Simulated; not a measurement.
# SeH2 (H2Se): single points with varied inputs, part 2 of 2

Gaussian basis; the settings change from run to run.

### Step 8. RPA/def2-TZVP

This run has coordinates scaled by 0.96, correlated electrons set to outside_noble_gas.

Contents of in.yaml:

```yaml
crystal:
  periodic: [false, false, false]
  atoms:
    - {symbol: Se, position_ang: [0.004855, -0.007753, -0.666917]}
    - {symbol: H, position_ang: [1.005475, -0.016572, 0.341007]}
    - {symbol: H, position_ang: [-1.010330, 0.024325, 0.325909]}
basis:
  gaussian: {orbitals: def2-TZVP}
hamiltonian: {xc: {name: PBE0}}
correlation: {method: rpa, electrons: outside_noble_gas}
scf: {omitted_lower_state_checks: [starts]}
```

The run is started by

```console
$ dft run in.yaml --threads 2 --pin off --events-out ev --progress --plain --max-ram 4352MiB
```

The log of the run (excerpt; [...] marks lines left out):

```text
Functional definition: PBE0
  name "PBE0"
  cite "Adamo & Barone, J. Chem. Phys. 110, 6158 (1999) doi:10.1063/1.478522"
  cite "Perdew, Burke & Ernzerhof, Phys. Rev. Lett. 77, 3865 (1996) doi:10.1103/PhysRevLett.77.3865"
  parent pbe
[...]
426 factors; integrals over basis functions are off by at most 7.9e-4 eV
[...]
mean field -65374.26826519 eV, -2402.4600464750 hartree, gradient 3.0e-6 eV, S^2 0.000000; 0 other end points of the search recorded, 0 dependent functions left out
14 core orbitals not correlated: weight in the atoms' cores, before any rotation towards them, 1.000 or more for the frozen orbitals, at most 0.000 for the correlated occupied ones
reference -65334.34546977 eV, -2400.9929108041 hartree; 4, 4 occupied and 42, 42 virtual orbitals, 426 factors
Total energy: -65341.66845727 eV, -2401.2620256309 hartree
Checks for a lower state left out: starts
```

Wall time 1 s (2 threads of Arm Neoverse N1, shared host).

### Step 9. revPBE0/6-31G

Options: unrestricted orbitals, D3(BJ) dispersion.

Contents of in.yaml:

```yaml
crystal:
  periodic: [false, false, false]
  atoms:
    - {symbol: Se, position_ang: [0.005058, -0.008076, -0.694705]}
    - {symbol: H, position_ang: [1.047370, -0.017263, 0.355216]}
    - {symbol: H, position_ang: [-1.052427, 0.025339, 0.339489]}
basis:
  gaussian: {orbitals: 6-31G}
magnetization: {spin_polarized: true, initial_magnetization: 0}
hamiltonian: {xc: {name: revPBE0}, dispersion: d3bj}
scf: {omitted_lower_state_checks: [starts]}
```

The command is unchanged.

The log of the run (excerpt; [...] marks lines left out):

```text
Functional definition: revPBE0
  name "revPBE0"
  cite "Zhang & Yang, Phys. Rev. Lett. 80, 890 (1998) doi:10.1103/PhysRevLett.80.890"
  cite "Adamo & Barone, J. Chem. Phys. 110, 6158 (1999) doi:10.1063/1.478522"
  cite "Perdew, Burke & Ernzerhof, Phys. Rev. Lett. 77, 3865 (1996) doi:10.1103/PhysRevLett.77.3865"
[...]
314 factors; integrals over basis functions are off by at most 6.6e-4 eV
[...]
mean field -65367.44374047 eV, -2402.2092498176 hartree, gradient 3.5e-6 eV, S^2 0.000000; 0 other end points of the search recorded, 0 dependent functions left out
reference -65367.44376124 eV, -2402.2092505807 hartree; 18, 18 occupied and 15, 15 virtual orbitals, 314 factors
Total energy: -65367.49997240 eV, -2402.2113163029 hartree
Checks for a lower state left out: starts
```

Run time: 0.7 s. Hardware: 2 threads of Arm Neoverse N1, shared host.

⟨S²⟩ 0.000.

### Step 10. CAM-B3LYP/def2-SVPD

Options: finite nuclei, D4 dispersion.

Contents of in.yaml:

```yaml
crystal:
  periodic: [false, false, false]
  atoms:
    - {symbol: Se, position_ang: [0.005058, -0.008076, -0.694705]}
    - {symbol: H, position_ang: [1.047370, -0.017263, 0.355216]}
    - {symbol: H, position_ang: [-1.052427, 0.025339, 0.339489]}
basis:
  gaussian: {orbitals: def2-SVPD, nuclear_model: gaussian}
hamiltonian: {xc: {name: CAM-B3LYP}, dispersion: d4}
scf: {omitted_lower_state_checks: [starts]}
output: {forces: true}
```

Same command.

The log of the run (excerpt; [...] marks lines left out):

```text
Functional definition: CAM-B3LYP
  name "CAM-B3LYP"
  cite "Yanai, Tew & Handy, Chem. Phys. Lett. 393, 51 (2004) doi:10.1016/j.cplett.2004.06.011"
  cite "Iikura, Tsuneda, Yanai & Hirao, J. Chem. Phys. 115, 3540 (2001) doi:10.1063/1.1383587"
  cite "Becke, Phys. Rev. A 38, 3098 (1988) doi:10.1103/PhysRevA.38.3098"
  cite "Lee, Yang & Parr, Phys. Rev. B 37, 785 (1988) doi:10.1103/PhysRevB.37.785"
  cite "Vosko, Wilk & Nusair, Can. J. Phys. 58, 1200 (1980) doi:10.1139/p80-159"
[...]
  # Exact exchange under (alpha + beta erf(omega r))/r, Becke's under what is left of 1/r.
[...]
549 factors; integrals over basis functions are off by at most 1.1e-3 eV
200 factors; integrals over basis functions are off by at most 1.8e-5 eV
[...]
mean field -65377.18756783 eV, -2402.5673288683 hartree, gradient 7.9e-5 eV, S^2 0.000000; 0 other end points of the search recorded, 0 dependent functions left out
[...]
reference -65377.18767556 eV, -2402.5673328273 hartree; 18, 18 occupied and 39, 39 virtual orbitals, 549 factors
Total energy: -65377.20228622 eV, -2402.5678697594 hartree
Atom 0 at     0.005058    -0.008076    -0.694705 Å, force    -0.003675     0.004941     0.423968 eV/Å
Atom 1 at     1.047370    -0.017263     0.355216 Å, force    -0.128161     0.000171    -0.212666 eV/Å
Atom 2 at    -1.052427     0.025339     0.339489 Å, force     0.131837    -0.005111    -0.211303 eV/Å
Dipole moment:    -0.001084     0.001738     0.149519 e Å
Checks for a lower state left out: starts
```

Wall time 1.2 s (2 threads of Arm Neoverse N1, shared host).

Largest force 0.424 eV/Å, dipole 0.72 D.

### Step 11. B2PLYP/6-31G*

This run has the search for lower states set to full.

Contents of in.yaml:

```yaml
crystal:
  periodic: [false, false, false]
  atoms:
    - {symbol: Se, position_ang: [0.005058, -0.008076, -0.694705]}
    - {symbol: H, position_ang: [1.047370, -0.017263, 0.355216]}
    - {symbol: H, position_ang: [-1.052427, 0.025339, 0.339489]}
basis:
  gaussian: {orbitals: "6-31G*"}
hamiltonian: {xc: {name: B2PLYP}}
scf: {lower_state_search: full}
output: {forces: true}
```

The command is unchanged.

The log of the run (excerpt; [...] marks lines left out):

```text
Functional definition: B2PLYP
  name "B2PLYP"
  cite "Grimme, J. Chem. Phys. 124, 034108 (2006) doi:10.1063/1.2148954"
  cite "Becke, Phys. Rev. A 38, 3098 (1988) doi:10.1103/PhysRevA.38.3098"
  cite "Lee, Yang & Parr, Phys. Rev. B 37, 785 (1988) doi:10.1103/PhysRevB.37.785"
[...]
395 factors; integrals over basis functions are off by at most 6.1e-4 eV
[...]
mean field -65360.95321966 eV, -2401.9707275772 hartree, gradient 3.4e-6 eV, S^2 0.000000; 0 other end points of the search recorded, 0 dependent functions left out
9 core orbitals not correlated: weight in the atoms' cores, before any rotation towards them, 1.000 or more for the frozen orbitals, at most 0.000 for the correlated occupied ones
reference -65360.95332164 eV, -2401.9707313250 hartree; 9, 9 occupied and 21, 21 virtual orbitals, 395 factors
second order -8.54559336 eV of doubles, -0.00000000 eV of singles
[...]
Total energy: -65363.26063185 eV, -2402.0555234112 hartree
Atom 0 at     0.005058    -0.008076    -0.694705 Å, force    -0.002035     0.002301     0.196883 eV/Å
Atom 1 at     1.047370    -0.017263     0.355216 Å, force    -0.039472    -0.000326    -0.098446 eV/Å
Atom 2 at    -1.052427     0.025339     0.339489 Å, force     0.041508    -0.001975    -0.098437 eV/Å
Dipole moment:    -0.001571     0.002521     0.216878 e Å
```

It took 1.4 s on 2 threads of Arm Neoverse N1, shared host.

Largest force 0.197 eV/Å, dipole 1.04 D.

### Step 12. PBE0/cc-pVDZ

Options: a point charge of 2.00 e beside it.

in.yaml, as its differences from that of step 11:

```diff
@@ -7,5 +7,5 @@
 basis:
-  gaussian: {orbitals: "6-31G*"}
-hamiltonian: {xc: {name: B2PLYP}}
-scf: {lower_state_search: full}
+  gaussian: {orbitals: cc-pVDZ, point_charges: [{charge: 2.00, position_ang: [4.307, 0.041, -0.088]}]}
+hamiltonian: {xc: {name: PBE0}}
+scf: {omitted_lower_state_checks: [starts]}
 output: {forces: true}
```

Launched as before.

The log of the run (excerpt; [...] marks lines left out):

```text
Functional definition: PBE0
  name "PBE0"
  cite "Adamo & Barone, J. Chem. Phys. 110, 6158 (1999) doi:10.1063/1.478522"
  cite "Perdew, Burke & Ernzerhof, Phys. Rev. Lett. 77, 3865 (1996) doi:10.1103/PhysRevLett.77.3865"
  parent pbe
[...]
414 factors; integrals over basis functions are off by at most 7.9e-4 eV
[...]
mean field -65373.57974030 eV, -2402.4347436520 hartree, gradient 4.2e-5 eV, S^2 0.000000; 0 other end points of the search recorded, 0 dependent functions left out
[...]
reference -65373.57975690 eV, -2402.4347442623 hartree; 18, 18 occupied and 19, 19 virtual orbitals, 414 factors
Total energy: -65373.57975690 eV, -2402.4347442623 hartree
Atom 0 at     0.005058    -0.008076    -0.694705 Å, force    -0.185564     0.004821    -0.137519 eV/Å
Atom 1 at     1.047370    -0.017263     0.355216 Å, force     0.210793    -0.009430     0.239559 eV/Å
Atom 2 at    -1.052427     0.025339     0.339489 Å, force     0.142716     0.002875    -0.085139 eV/Å
Dipole moment:    -0.389306     0.002880     0.111424 e Å
Checks for a lower state left out: starts
```

Wall time 0.8 s (2 threads of Arm Neoverse N1, shared host).

Largest force 0.319 eV/Å, dipole 1.95 D.

### Step 13. B97/def2-SVPD

Options: the search for lower states set to off.

Contents of in.yaml:

```yaml
crystal:
  periodic: [false, false, false]
  atoms:
    - {symbol: Se, position_ang: [0.005058, -0.008076, -0.694705]}
    - {symbol: H, position_ang: [1.047370, -0.017263, 0.355216]}
    - {symbol: H, position_ang: [-1.052427, 0.025339, 0.339489]}
basis:
  gaussian: {orbitals: def2-SVPD}
hamiltonian: {xc: {name: B97}}
scf: {lower_state_search: off}
```

The command is unchanged.

The log of the run (excerpt; [...] marks lines left out):

```text
Functional definition: B97
  name "B97"
  cite "Becke, J. Chem. Phys. 107, 8554 (1997) doi:10.1063/1.475007"
[...]
      + integral(e_c_pw_opposite_spin*poly(b97_u_opposite, cos0, cos1, cos2))
[...]
549 factors; integrals over basis functions are off by at most 1.1e-3 eV
[...]
mean field -65371.05445558 eV, -2402.3419411503 hartree, gradient 4.4e-7 eV, S^2 0.000000; 0 other end points of the search recorded, 0 dependent functions left out
reference -65371.05448875 eV, -2402.3419423694 hartree; 18, 18 occupied and 39, 39 virtual orbitals, 549 factors
Total energy: -65371.05448875 eV, -2402.3419423694 hartree
Checks for a lower state left out: stability, starts, cluster_reference, orbital_swaps, neighbouring_geometries, increment
```

It took 0.95 s on 2 threads of Arm Neoverse N1, shared host.

### Step 14. The runs in one table

| level | charge | multiplicity | geometry | functions | energy (eV) | time |
| --- | --- | --- | --- | --- | --- | --- |
| B3LYP/def2-SVP | 0 | 3 | scaled | 42 | -65370.672 | 0.75 s |
| BLYP/def2-mTZVPP | 0 | 1 | scaled | 46 | -65382.637 | 0.45 s |
| wPBEh/cc-pVDZ | 0 | 3 | relaxed | 37 | -65368.171 | 1.3 s |
| PBE0-DH/def2-mTZVP | 0 | 1 | relaxed | 42 | -65371.360 | 0.75 s |
| wB97/6-31G* | 0 | 3 | relaxed | 39 | -65372.851 | 2.5 s |
| wPBEh/STO-3G | 0 | 1 | shaken, point charge | 20 | -64649.423 | 0.5 s |
| RPA/def2-TZVP | 0 | 1 | scaled | 60 | -65341.668 | 1 s |
| revPBE0/6-31G | 0 | 1 | relaxed | 33 | -65367.500 | 0.7 s |
| CAM-B3LYP/def2-SVPD | 0 | 1 | relaxed | 57 | -65377.202 | 1.2 s |
| B2PLYP/6-31G* | 0 | 1 | relaxed | 39 | -65363.261 | 1.4 s |
| PBE0/cc-pVDZ | 0 | 1 | relaxed, point charge | 37 | -65373.580 | 0.8 s |
| B97/def2-SVPD | 0 | 1 | relaxed | 57 | -65371.054 | 0.95 s |

### Step 15. What came out

What follows sums up all 2 parts.

| quantity | value |
| --- | --- |
| runs | 12 |
| quickest | BLYP/def2-mTZVPP, 0.45 s |
| slowest | wB97/6-31G*, 2.5 s |
| spread of total energies, same state and geometry | 13.9 eV |
| dipole, same state and geometry | 0.72 to 1.04 D |

Run time spans a factor of 5, from BLYP/def2-mTZVPP to wB97/6-31G*. The jobs differ in tasks and options as well as level. At the PBE-D4/def2-TZVP geometry and in the same state, runs without warnings or point charges leave forces up to 0.42 eV/Å (CAM-B3LYP/def2-SVPD).
